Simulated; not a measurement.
A calculation on crystalline benzene C₆H₆ (Pbca) returned equilibrium volume per atom 9.74 Å³/atom, formation enthalpy -0.017 eV/atom (from graphite and H₂ gas, static lattice; zero-point energy, left out here, is large enough to turn the sign positive).

For reference: equilibrium volume per atom 9.88 Å³/atom (measured, temperature not stated, not corrected to a static lattice, from a published cell, pressure not stated; as tabulated in Pia et al. (2024), arXiv:2402.13059).

Q: Which level of theory produced these numbers?
A. r²SCAN-D4
B. LDA
C. PBE-D4
D. rVV10

A: C, PBE-D4

The others give: r²SCAN-D4 9.39 Å³/atom, -0.022 eV/atom; rVV10 9.31 Å³/atom, -0.037 eV/atom; LDA 8.50 Å³/atom, -0.041 eV/atom.

Unless a cell is named, each level is at its own relaxed cell.

Caveats: LDA has no dispersion term, though it tends to give short spacings of layers, chains or molecules (LDA). The program's density-functional and Hartree–Fock values are scalar-relativistic unless marked +SOC, with PAW data made under PBE.
